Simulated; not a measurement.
Sb₂Pt in space group Pa-3 (No. 205; Pt on 4a, Sb on 8c), a = 6.553 Å, b = 6.553 Å, c = 6.553 Å, α = 90.00°, β = 90.00°, γ = 90.00°.

Relaxed with PBE.

Which orbitals make up the states near the Fermi level at the PBE level (PAW)?

Within 0.5 eV of the Fermi level: Sb 5p 66 %, Pt 5d 18 %, Sb 5s 10 %. Projections are on Löwdin-orthogonalised atomic valence shells; empty p or d shells of many metals are not among them.

Tabulate the density of states.

States/eV per cell of 12 atoms, in 0.25 eV bins, energy from the Fermi level.

```csv
E (eV),total,Sb 5p,Pt 5d,Sb 5s
-7.85,0.42,0.03,0.03,0.34
-7.60,0.21,0.01,0.01,0.19
-7.35,0.03,0.00,0.00,0.02
-7.10,0.00,0.00,0.00,0.00
-6.85,0.00,0.00,0.00,0.00
-6.60,0.00,0.00,0.00,0.00
-6.35,0.00,0.00,0.00,0.00
-6.10,0.00,0.00,0.00,0.00
-5.85,1.56,0.97,0.27,0.04
-5.60,14.70,7.93,4.13,0.69
-5.35,9.02,4.81,3.10,0.34
-5.10,14.16,6.61,6.52,0.29
-4.85,16.55,5.55,10.40,0.20
-4.60,11.18,3.35,7.36,0.17
-4.35,7.27,2.32,4.27,0.29
-4.10,11.27,3.21,6.96,0.56
-3.85,16.91,4.09,11.56,0.67
-3.60,24.33,3.08,19.99,0.50
-3.35,29.56,1.81,26.53,0.42
-3.10,11.45,1.05,9.62,0.42
-2.85,12.92,2.91,8.52,0.84
-2.60,9.55,3.71,4.70,0.72
-2.35,4.90,2.47,1.97,0.26
-2.10,7.51,3.88,3.09,0.30
-1.85,10.52,6.04,3.51,0.53
-1.60,9.93,6.71,2.21,0.53
-1.35,5.19,3.79,0.88,0.23
-1.10,6.73,5.04,1.00,0.27
-0.85,7.71,6.11,0.85,0.26
-0.60,8.28,6.60,0.76,0.32
-0.35,3.07,2.45,0.23,0.13
-0.10,1.79,1.41,0.14,0.10
0.15,1.42,0.65,0.47,0.23
0.40,3.22,1.63,0.92,0.50
0.65,5.75,3.10,1.47,0.85
0.90,5.30,2.99,1.25,0.72
1.15,5.11,3.08,1.05,0.63
1.40,5.79,3.69,1.07,0.59
1.65,5.28,3.52,0.91,0.45
1.90,5.19,3.48,0.89,0.37
2.15,6.12,4.17,0.99,0.42
2.40,5.94,4.08,0.88,0.34
2.65,5.48,3.78,0.79,0.26
2.90,5.46,3.85,0.64,0.22
3.15,10.61,7.77,1.07,0.36
3.40,9.88,7.27,0.84,0.33
3.65,6.51,4.79,0.46,0.21
3.90,4.91,3.64,0.30,0.14
4.15,3.64,2.51,0.19,0.10
4.40,3.77,2.05,0.15,0.16
4.65,5.87,2.48,0.16,0.29
4.90,5.67,2.16,0.09,0.22
```

The cell was relaxed with PBE under the symmetry of its start. No spin polarisation was allowed. The measured gap is 0.11 eV (0 K or low temperature; as given in Y. Saeed, N. Singh, D. Parker et al., Journal of Applied Physics (2013), arXiv:1402.4256), which this level misses. Scalar-relativistic: spin–orbit coupling is off unless named, which matters more the heavier the elements.

Potentials: the later of the program's two PAW sets.
